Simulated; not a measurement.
**Band gap of Cu₃AsS₄ (Pmn2₁, No. 31) at several levels of theory**

The reference, 1.24 eV (measured, temperature not stated, no zero-point or thermal correction; as tabulated in Kim et al. (2020), doi:10.1038/s41597-020-00723-8), is given for comparison; the levels below leave out spin–orbit coupling, whose effect on the gap is small in this solid.

| level (code) | value (eV) | cell (Å³/atom) |
|---|---|---|
| LDA | 0.00 | 17.15 |
| PBEsol | 0.00 | 17.70 |
| r²SCAN | … | 18.09 |

Question: Complete the blanks.

Answer: 
- r²SCAN, value (eV): 0.16 (direct)

Computed values are for a static lattice. Spin–orbit coupling is included only where a level's name says +SOC; with heavier elements it mostly lowers gaps and can invert bands. A gap of zero means that the bands touch or overlap; how far they overlap is not shown.  Each level is taken at its own relaxed cell. Cutoffs differ between the levels. The program's density-functional and Hartree–Fock values are scalar-relativistic unless marked +SOC, with PAW data made under PBE.
